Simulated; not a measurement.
# SiCl (doublet): wave-function methods side by side at distance Si1–Cl2 = 5.675 Å, 6-31G, part 2 of 2

Gaussian basis; 6-31G, core rule «outside noble gas», up to 10 orbitals frozen. Earlier steps stand in the parts before.

## Step 7: CISDTQ

Input file in.yaml:

```yaml
crystal:
  periodic: [false, false, false]
  atoms:
    - {symbol: Si, position_ang: [0.000000, 0.000000, 0.000000]}
    - {symbol: Cl, position_ang: [0.000000, 0.000000, 5.675000]}
basis:
  gaussian: {orbitals: 6-31G}
magnetization: {spin_polarized: false, initial_magnetization: 1}
correlation: {active_space: {ras: {orbitals: [5, 1, 10], electrons: 11, max_holes: 4, max_particles: 4}, fixed_orbitals: true}}
```

Run with:

```
> dft run in.yaml --threads 1 --pin off --events-out ev --progress --plain --max-ram 2393MiB
```

The program printed, shortened:

```text
Functional definition: HF
  name "HF"
  cite "Fock, Z. Phys. 61, 126 (1930) doi:10.1007/BF01340294"
  parent pbe
[...]
280 factors; integrals over basis functions are off by at most 2.5e-4 eV
[...]
mean field -20359.90063902 eV, -748.2125480478 hartree, gradient 4.9e-8 eV, S^2 0.750000; 26 other end points of the search recorded, 0 dependent functions left out
reference -20359.90063902 eV, -748.2125480478 hartree; 16, 15 occupied and 10, 11 virtual orbitals, 280 factors
state -20362.95379497 eV, -748.3247494594 hartree
Total energy: -20362.95379497 eV, -748.3247494594 hartree
```

Wall time 14 s (1 thread of AMD EPYC 9R45, shared host).

From the report: 230,920 determinants.

## Step 8: CCSDTQ on natural orbitals of UHF

Changes to in.yaml since step 7:

```diff
@@ -8,2 +8,2 @@
 magnetization: {spin_polarized: false, initial_magnetization: 1}
-correlation: {active_space: {ras: {orbitals: [5, 1, 10], electrons: 11, max_holes: 4, max_particles: 4}, fixed_orbitals: true}}
+correlation: {method: ccsdtq, electrons: outside_noble_gas}
```

Same command.

The program printed:

```text
Functional definition: HF
  name "HF"
  cite "Fock, Z. Phys. 61, 126 (1930) doi:10.1007/BF01340294"
  parent pbe
  exchange = exact_x
  correlation = 0
463 factors; integrals over basis functions are off by at most 3.0e-8 eV
mean field evaluation 1: about -20356.8758 eV, gradient 2.0e1 eV
mean field evaluation 2: about -20356.8759 eV, gradient 2.0e1 eV
mean field evaluation 4: about -20357.8594 eV, gradient 1.4e1 eV
mean field evaluation 8: about -20359.0608 eV, gradient 1.3e1 eV
mean field evaluation 16: about -20359.8904 eV, gradient 3.2e-6 eV
mean field evaluation 32: about -20359.9007 eV, gradient 9.3e-4 eV
mean field evaluation 64: about -20358.6665 eV, gradient 3.0e-1 eV
mean field evaluation 96: about -20359.8904 eV, gradient 9.2e-6 eV
mean field evaluation 128: about -20358.6734 eV, gradient 3.3e-1 eV
mean field evaluation 160: about -20358.6736 eV, gradient 5.5e-1 eV
mean field evaluation 192: about -20359.9005 eV, gradient 1.5e-2 eV
mean field evaluation 224: about -20359.9006 eV, gradient 3.8e-3 eV
mean field evaluation 256: about -20359.8904 eV, gradient 2.4e-3 eV
mean field evaluation 288: about -20359.8833 eV, gradient 5.9e-2 eV
mean field evaluation 320: about -20359.8779 eV, gradient 1.8e-1 eV
mean field evaluation 352: about -20359.8774 eV, gradient 1.1e-2 eV
mean field evaluation 384: about -20359.8778 eV, gradient 1.1e-1 eV
mean field evaluation 416: about -20358.5912 eV, gradient 2.4e0 eV
mean field evaluation 448: about -20359.8895 eV, gradient 4.8e-1 eV
mean field evaluation 480: about -20359.8771 eV, gradient 1.8e-4 eV
mean field evaluation 512: about -20359.8865 eV, gradient 3.6e-1 eV
mean field evaluation 544: about -20359.8768 eV, gradient 3.7e-1 eV
mean field evaluation 576: about -20358.5432 eV, gradient 4.3e-1 eV
mean field evaluation 608: about -20358.6528 eV, gradient 4.8e-1 eV
mean field evaluation 640: about -20358.5584 eV, gradient 9.5e-1 eV
mean field evaluation 672: about -20359.8904 eV, gradient 2.7e-2 eV
mean field evaluation 704: about -20359.8771 eV, gradient 1.1e-3 eV
mean field evaluation 736: about -20358.6474 eV, gradient 3.9e-1 eV
mean field evaluation 768: about -20358.5549 eV, gradient 7.7e-1 eV
mean field evaluation 800: about -20359.8900 eV, gradient 4.3e-1 eV
mean field evaluation 832: about -20359.8781 eV, gradient 4.4e-1 eV
mean field evaluation 864: about -20359.8771 eV, gradient 1.1e-2 eV
mean field evaluation 896: about -20359.8774 eV, gradient 2.7e-3 eV
mean field evaluation 928: about -20359.8772 eV, gradient 1.3e-1 eV
mean field evaluation 960: about -20356.8446 eV, gradient 1.6e1 eV
mean field evaluation 992: about -20358.7611 eV, gradient 8.6e-2 eV
mean field evaluation 1024: about -20358.7533 eV, gradient 4.6e-1 eV
mean field evaluation 1056: about -20358.6254 eV, gradient 1.9e0 eV
mean field evaluation 1088: about -20359.8910 eV, gradient 2.7e-1 eV
mean field evaluation 1120: about -20359.8774 eV, gradient 8.1e-3 eV
mean field evaluation 1152: about -20358.6234 eV, gradient 1.2e0 eV
mean field evaluation 1184: about -20358.4382 eV, gradient 1.5e0 eV
mean field evaluation 1216: about -20358.6450 eV, gradient 7.3e-2 eV
mean field evaluation 1248: about -20358.8932 eV, gradient 7.3e0 eV
mean field evaluation 1280: about -20359.8482 eV, gradient 2.0e0 eV
mean field evaluation 1312: about -20359.8868 eV, gradient 8.7e-4 eV
mean field evaluation 1344: about -20358.6483 eV, gradient 2.2e-1 eV
mean field evaluation 1376: about -20359.8815 eV, gradient 6.4e-1 eV
mean field evaluation 1408: about -20359.8617 eV, gradient 1.9e0 eV
mean field evaluation 1440: about -20359.8770 eV, gradient 1.7e-1 eV
mean field -20359.90065613 eV, -748.2125486764 hartree, gradient 1.7e-8 eV, S^2 0.750000; 31 other end points of the search recorded, 0 dependent functions left out
[... 20 lines left out ...]
determinant -20359.90065613 eV, -748.2125486764 hartree, with singles and doubles -20361.86234437 eV, -748.2846393896 hartree
determinant -20359.89040677 eV, -748.2121720193 hartree, with singles and doubles -20361.84578198 eV, -748.2840307328 hartree
determinant -20359.88677638 eV, -748.2120386050 hartree, with singles and doubles -20361.84204126 eV, -748.2838932642 hartree
determinant -20359.87735779 eV, -748.2116924783 hartree, with singles and doubles -20361.83353488 eV, -748.2835806605 hartree
determinant -20359.87709328 eV, -748.2116827577 hartree, with singles and doubles -20361.83323894 eV, -748.2835697847 hartree
determinant -20358.83267631 eV, -748.1733011420 hartree, with singles and doubles -20361.20855669 eV, -748.2606131353 hartree
determinant -20358.67043437 eV, -748.1673388607 hartree, with singles and doubles -20360.55359231 eV, -748.2365436384 hartree
determinant -20358.66947052 eV, -748.1673034399 hartree, with singles and doubles -20360.59927286 eV, -748.2382223679 hartree
determinant -20358.66125428 eV, -748.1670014985 hartree, with singles and doubles -20360.65122592 eV, -748.2401316075 hartree
determinant -20358.64789468 eV, -748.1665105424 hartree, with singles and doubles -20360.72404905 eV, -748.2428078082 hartree
determinant -20358.58303317 eV, -748.1641269257 hartree, with singles and doubles -20360.96849577 eV, -748.2517910595 hartree
determinant -20358.58017900 eV, -748.1640220368 hartree, with singles and doubles -20360.72047038 eV, -748.2426762946 hartree
determinant -20358.47380575 eV, -748.1601128922 hartree, with singles and doubles -20360.84350032 eV, -748.2471975613 hartree
determinant -20359.90065613 eV, -748.2125486764 hartree, with singles and doubles -20361.86081181 eV, -748.2845830690 hartree
determinant -20359.89040677 eV, -748.2121720193 hartree, with singles and doubles -20361.85102092 eV, -748.2842232603 hartree
determinant -20359.88677638 eV, -748.2120386050 hartree, with singles and doubles -20361.84813016 eV, -748.2841170270 hartree
determinant -20359.87735779 eV, -748.2116924783 hartree, with singles and doubles -20361.84089004 eV, -748.2838509575 hartree
determinant -20359.87709328 eV, -748.2116827577 hartree, with singles and doubles -20361.84015641 eV, -748.2838239972 hartree
determinant -20358.83267631 eV, -748.1733011420 hartree, with singles and doubles -20362.95752619 eV, -748.3248865793 hartree
determinant -20356.62283530 eV, -748.0920909828 hartree, with singles and doubles -20362.24689782 eV, -748.2987714682 hartree
determinant -20356.62283530 eV, -748.0920909828 hartree, with singles and doubles -20362.97325850 eV, -748.3254647309 hartree
the reference fills the natural orbitals of an unrestricted determinant, so it is not stationary
unrestricted determinant -20361.50575958 eV, -748.2715351404 hartree, S^2 1.7502
10 core orbitals not correlated: weight in the atoms' cores, before any rotation towards them, 1.000 or more for the frozen orbitals, at most 0.000 for the correlated occupied ones
[... 1 line left out ...]
second order -6.00902822 eV of doubles, -4.72564271 eV of singles
[... 299 lines left out ...]
the amplitudes didn't converge, or were refused; trying again from first-order amplitudes
[... 299 lines left out ...]
Error: not converged in 300 cycles: update norm 8.734e-5, energy change -2.445e-7 eV, smallest ratio of the change in the update to the step in singles and doubles: 5.0e-4
```

Run time: 9.1 min. Hardware: 1 thread of AMD EPYC 9R45, shared host; peak memory 0.27 GiB.

The run did not converge; it gives no energy for the table.

## Step 9: CASSCF and MRCISD+Q, 3 electrons in 3 orbitals

Changes to in.yaml since step 8:

```diff
@@ -8,2 +8,2 @@
 magnetization: {spin_polarized: false, initial_magnetization: 1}
-correlation: {method: ccsdtq, electrons: outside_noble_gas}
+correlation: {method: fic_mrcisd_q, electrons: outside_noble_gas, active_space: {window: {electrons: 3, orbitals: 3}}}
```

Launched as before.

The program printed, shortened:

```text
Functional definition: HF
  name "HF"
  cite "Fock, Z. Phys. 61, 126 (1930) doi:10.1007/BF01340294"
  parent pbe
[...]
280 factors; integrals over basis functions are off by at most 2.5e-4 eV
[...]
mean field -20359.90063902 eV, -748.2125480478 hartree, gradient 9.6e-7 eV, S^2 0.750000; 24 other end points of the search recorded, 0 dependent functions left out
reference -20359.90063902 eV, -748.2125480478 hartree; 16, 15 occupied and 10, 11 virtual orbitals, 280 factors
state -20361.50154707 eV, -748.2713803333 hartree
contracted CI cycle   1: correlation 0.00000000 eV, 0.0000000000 hartree, residual 7.84e0 eV
contracted CI cycle   2: correlation -1.37956742 eV, -0.0506981676 hartree, residual 1.32e0 eV
contracted CI cycle   3: correlation -1.43130432 eV, -0.0525994638 hartree, residual 2.20e-1 eV
[...]
contracted CI cycle   3: correlation -1.43068224 eV, -0.0525766025 hartree, residual 2.20e-1 eV
contracted CI cycle   4: correlation -1.43252530 eV, -0.0526443337 hartree, residual 3.67e-2 eV
contracted CI cycle   5: correlation -1.43257368 eV, -0.0526461118 hartree, residual 6.87e-3 eV
contracted CI cycle   6: correlation -1.43257544 eV, -0.0526461764 hartree, residual 3.51e-3 eV
contracted CI cycle   7: correlation -1.43257685 eV, -0.0526462283 hartree, residual 4.87e-3 eV
contracted CI cycle   8: correlation -1.43257807 eV, -0.0526462730 hartree, residual 3.73e-3 eV
contracted CI cycle   9: correlation -1.43257863 eV, -0.0526462937 hartree, residual 1.96e-3 eV
contracted CI cycle  10: correlation -1.43257877 eV, -0.0526462988 hartree, residual 1.12e-3 eV
state -20361.50067895 eV, -748.2713484305 hartree; corrected -20362.99341397 eV, -748.3262054307 hartree
state -20361.50154707 eV, -748.2713803333 hartree; corrected -20362.99496863 eV, -748.3262625633 hartree
Total energy: -20362.99496863 eV, -748.3262625633 hartree
```

Wall time 1.4 s (1 thread of AMD EPYC 9R45, shared host).

From the report: 5 determinants; active occupations 1.03, 1.00, 0.97.

## Step 10: CASSCF and NEVPT2, 3 electrons in 3 orbitals

Changes to in.yaml since step 9:

```diff
@@ -8,2 +8,2 @@
 magnetization: {spin_polarized: false, initial_magnetization: 1}
-correlation: {method: fic_mrcisd_q, electrons: outside_noble_gas, active_space: {window: {electrons: 3, orbitals: 3}}}
+correlation: {method: sc_nevpt2, electrons: outside_noble_gas, active_space: {window: {electrons: 3, orbitals: 3}}}
```

Same command.

The program printed, shortened:

```text
Functional definition: HF
  name "HF"
  cite "Fock, Z. Phys. 61, 126 (1930) doi:10.1007/BF01340294"
  parent pbe
[...]
280 factors; integrals over basis functions are off by at most 2.5e-4 eV
[...]
mean field -20359.90063902 eV, -748.2125480478 hartree, gradient 9.6e-7 eV, S^2 0.750000; 24 other end points of the search recorded, 0 dependent functions left out
reference -20359.90063902 eV, -748.2125480478 hartree; 16, 15 occupied and 10, 11 virtual orbitals, 280 factors
state -20361.50154707 eV, -748.2713803333 hartree
state -20361.50154707 eV, -748.2713803333 hartree; corrected -20362.58184620 eV, -748.3110805941 hartree
state -20361.50067895 eV, -748.2713484305 hartree
state -20361.50067895 eV, -748.2713484305 hartree; corrected -20362.58057023 eV, -748.3110337031 hartree
state -20361.50154707 eV, -748.2713803333 hartree; corrected -20362.58184620 eV, -748.3110805941 hartree
Total energy: -20362.58184620 eV, -748.3110805941 hartree
```

It took 1.1 s on 1 thread of AMD EPYC 9R45, shared host.

From the report: 5 determinants; active occupations 1.03, 1.00, 0.97.

## Step 11: CASSCF and MRCISD+Q, 11 electrons in 8 orbitals

Input file in.yaml:

```yaml
crystal:
  periodic: [false, false, false]
  atoms:
    - {symbol: Si, position_ang: [0.000000, 0.000000, 0.000000]}
    - {symbol: Cl, position_ang: [0.000000, 0.000000, 5.675000]}
basis:
  gaussian: {orbitals: 6-31G}
magnetization: {spin_polarized: false, initial_magnetization: 1}
correlation: {method: fic_mrcisd_q, electrons: outside_noble_gas, active_space: {window: {electrons: 11, orbitals: 8}, shells: [{species: Cl, l: s, shell: 3}, {species: Cl, l: p, shell: 3}, {species: Si, l: s, shell: 3}, {species: Si, l: p, shell: 3}]}}
```

Same command.

The program printed, shortened:

```text
Functional definition: HF
  name "HF"
  cite "Fock, Z. Phys. 61, 126 (1930) doi:10.1007/BF01340294"
  parent pbe
[...]
463 factors; integrals over basis functions are off by at most 3.0e-8 eV
[...]
mean field -20359.90065613 eV, -748.2125486764 hartree, gradient 2.0e-6 eV, S^2 0.750000; 23 other end points of the search recorded, 0 dependent functions left out
reference -20359.90065613 eV, -748.2125486764 hartree; 16, 15 occupied and 10, 11 virtual orbitals, 463 factors
state -20361.85899107 eV, -748.2845161582 hartree
contracted CI cycle   1: correlation 0.00000000 eV, 0.0000000000 hartree, residual 7.36e0 eV
contracted CI cycle   2: correlation -1.07335002 eV, -0.0394448857 hartree, residual 9.77e-1 eV
contracted CI cycle   3: correlation -1.09816011 eV, -0.0403566397 hartree, residual 2.09e-1 eV
contracted CI cycle   4: correlation -1.09936527 eV, -0.0404009283 hartree, residual 4.52e-2 eV
contracted CI cycle   5: correlation -1.09941570 eV, -0.0404027819 hartree, residual 1.15e-2 eV
contracted CI cycle   6: correlation -1.09941898 eV, -0.0404029022 hartree, residual 2.09e-3 eV
contracted CI cycle   7: correlation -1.09941909 eV, -0.0404029062 hartree, residual 4.31e-4 eV
state -20361.85899107 eV, -748.2845161582 hartree; corrected -20362.98612304 eV, -748.3259374940 hartree
Total energy: -20362.98612304 eV, -748.3259374940 hartree
Checks for a lower state left out: starts, orbital_swaps
```

It took 1.6 s on 1 thread of AMD EPYC 9R45, shared host.

From the report: 392 determinants; active occupations 2.00, 2.00, 2.00, 1.96, 1.03, 1.00, 0.97, 0.04.

## Step 12: CASSCF and NEVPT2, 11 electrons in 8 orbitals

Input file in.yaml:

```yaml
crystal:
  periodic: [false, false, false]
  atoms:
    - {symbol: Si, position_ang: [0.000000, 0.000000, 0.000000]}
    - {symbol: Cl, position_ang: [0.000000, 0.000000, 5.675000]}
basis:
  gaussian: {orbitals: 6-31G}
magnetization: {spin_polarized: false, initial_magnetization: 1}
correlation: {method: sc_nevpt2, electrons: outside_noble_gas, active_space: {window: {electrons: 11, orbitals: 8}, shells: [{species: Cl, l: s, shell: 3}, {species: Cl, l: p, shell: 3}, {species: Si, l: s, shell: 3}, {species: Si, l: p, shell: 3}]}}
```

The command is unchanged.

The program printed, shortened:

```text
Functional definition: HF
  name "HF"
  cite "Fock, Z. Phys. 61, 126 (1930) doi:10.1007/BF01340294"
  parent pbe
[...]
463 factors; integrals over basis functions are off by at most 3.0e-8 eV
[...]
mean field -20359.90065613 eV, -748.2125486764 hartree, gradient 2.0e-6 eV, S^2 0.750000; 23 other end points of the search recorded, 0 dependent functions left out
reference -20359.90065613 eV, -748.2125486764 hartree; 16, 15 occupied and 10, 11 virtual orbitals, 463 factors
state -20361.85899107 eV, -748.2845161582 hartree
state -20361.85899107 eV, -748.2845161582 hartree; corrected -20362.59892111 eV, -748.3117080856 hartree
Total energy: -20362.59892111 eV, -748.3117080856 hartree
Checks for a lower state left out: starts, orbital_swaps
```

Run time: 1.1 s. Hardware: 1 thread of AMD EPYC 9R45, shared host.

From the report: 392 determinants; active occupations 2.00, 2.00, 2.00, 1.96, 1.03, 1.00, 0.97, 0.04.

## Step 13: Full CI

Input file in.yaml:

```yaml
crystal:
  periodic: [false, false, false]
  atoms:
    - {symbol: Si, position_ang: [0.000000, 0.000000, 0.000000]}
    - {symbol: Cl, position_ang: [0.000000, 0.000000, 5.675000]}
basis:
  gaussian: {orbitals: 6-31G}
magnetization: {spin_polarized: false, initial_magnetization: 1}
correlation: {method: fci, electrons: outside_noble_gas}
```

Same command.

The program printed, shortened:

```text
Functional definition: HF
  name "HF"
  cite "Fock, Z. Phys. 61, 126 (1930) doi:10.1007/BF01340294"
  parent pbe
[...]
463 factors; integrals over basis functions are off by at most 3.0e-8 eV
[...]
mean field -20359.90065613 eV, -748.2125486764 hartree, gradient 1.7e-8 eV, S^2 0.750000; 26 other end points of the search recorded, 0 dependent functions left out
determinant -20359.90065613 eV, -748.2125486764 hartree, with singles and doubles -20361.86242800 eV, -748.2846424630 hartree
determinant -20359.89040677 eV, -748.2121720193 hartree, with singles and doubles -20361.84586344 eV, -748.2840337264 hartree
determinant -20359.88677638 eV, -748.2120386050 hartree, with singles and doubles -20361.84212175 eV, -748.2838962220 hartree
determinant -20358.67043437 eV, -748.1673388607 hartree, with singles and doubles -20360.55358713 eV, -748.2365434482 hartree
determinant -20358.66947052 eV, -748.1673034399 hartree, with singles and doubles -20360.59929173 eV, -748.2382230612 hartree
determinant -20359.90065613 eV, -748.2125486764 hartree, with singles and doubles -20361.86089224 eV, -748.2845860248 hartree
determinant -20359.89040677 eV, -748.2121720193 hartree, with singles and doubles -20361.85111094 eV, -748.2842265686 hartree
determinant -20359.88677638 eV, -748.2120386050 hartree, with singles and doubles -20361.84821225 eV, -748.2841200438 hartree
unrestricted determinant -20360.96364080 eV, -748.2516126426 hartree, S^2 1.7500
10 core orbitals not correlated: weight in the atoms' cores, before any rotation towards them, 1.000 or more for the frozen orbitals, at most 0.000 for the correlated occupied ones
reference -20359.90065613 eV, -748.2125486764 hartree; 6, 5 occupied and 10, 11 virtual orbitals, 463 factors
state -20362.99285788 eV, -748.3261849946 hartree
Total energy: -20362.99285788 eV, -748.3261849946 hartree
```

It took 4 min on 1 thread of AMD EPYC 9R45, shared host; peak memory 1.7 GiB.

From the report: 8,744,736 determinants, symmetry B2.

## Step 14: Natural occupations

Natural occupations of the FCI state about the gap (report; correlated orbitals 1 to 10): 1.993, 1.989, 1.951, 1.824, 1.170, 0.997, 0.829, 0.194, 0.010, 0.009. The count of effectively unpaired electrons, Σ n²(2 − n)², is 3.12; a single determinant of this spin has 1.

## Step 15: Misses and costs

The yardstick is full CI for this spin, exact in this basis with these frozen cores. Rows without a time are mean-field rows or come out of runs for another level: lower rungs of the coupled-cluster runs, CASSCF and MRCISD of the multireference runs, or the Hartree-Fock search.

Differences are taken before rounding.

```
          method  energy from the lowest UHF (meV)  from FCI (meV)   time
             UHF                               0.0         +1487.1       
            UMP2                           -1084.6          +402.5       
           UCCSD                           -1472.4           +14.7       
        UCCSD(T)                           -1483.5            +3.6    4 s
         BCCD(T)                           -1483.1            +4.1  3.8 s
          UCCSDT                           -1487.5            -0.4       
       UCCSDT(Q)                           -1487.3            -0.2   13 s
     CASSCF pair                               4.2         +1491.3       
     NEVPT2 pair                           -1076.1          +411.0  1.1 s
     MRCISD pair                           -1429.0           +58.1       
   MRCISD+Q pair                           -1489.2            -2.1  1.4 s
  CASSCF valence                            -353.2         +1133.9       
  NEVPT2 valence                           -1093.2          +393.9  1.1 s
  MRCISD valence                           -1452.7           +34.4       
MRCISD+Q valence                           -1480.4            +6.7  1.6 s
             FCI                           -1487.1               0  4 min
```

Among the levels timed on like hardware and quicker than the yardstick, those that no quicker one beats, quickest first: NEVPT2 valence (1.1 s, +393.9 meV); MRCISD+Q pair (1.4 s, -2.1 meV); UCCSDT(Q) (13 s, -0.2 meV).

Not comparable, so not listed: CISD as a restricted active space (open shells left free, so some higher excitations enter); CISDTQ (they don't share determinant, frozen orbitals or solution with the rows shown, or repeat one).

The program flags BCCD(T) as in doubt (see the logs), so those rows may rest on another solution.

## Step 16: Outcome

The summary covers parts 1 to 2.

| quantity | value |
| --- | --- |
| FCI from the UHF energy | -1.4871 eV |
| UMP2 from FCI | +402.5 meV |
| UCCSD(T) from FCI | +3.6 meV |
| UCCSDT(Q) from FCI | -0.2 meV |
| NEVPT2 pair from FCI | +411.0 meV |
| MRCISD+Q pair from FCI | -2.1 meV |
| NEVPT2 valence from FCI | +393.9 meV |
| levels within 1 kcal/mol (43 meV) | UCCSD, UCCSD(T), BCCD(T), UCCSDT, UCCSDT(Q), MRCISD+Q pair, MRCISD valence, MRCISD+Q valence |
| effectively unpaired electrons | 3.12 |

**Reading.** UCCSD(T) misses by +3.6 meV, 0.2 % of the correlation energy. MRCISD+Q pair falls below full CI: the +Q correction isn't variational, and the cores differ from full CI's. With 3.1 effectively unpaired electrons against 1 the state is strongly multireference. Coupled cluster on one determinant still stays close here. Of the multireference levels listed MRCISD+Q pair comes nearest in total energy (-2.1 meV), which doesn't show that its space is the better one. These misses are within one basis, not against nature; the frozen cores of restricted and unrestricted runs differ, which can shift their rows.

Levels on UHF freeze UHF's core orbitals, full CI those of ROHF, so the U rows can settle a little off it for that reason alone.

For cost: UCCSDT(Q) gets within 0.2 meV in 13 s, where FCI took 4 min; the quickest level in the cost chart, NEVPT2 valence, takes 1.1 s and misses by 393.9 meV.
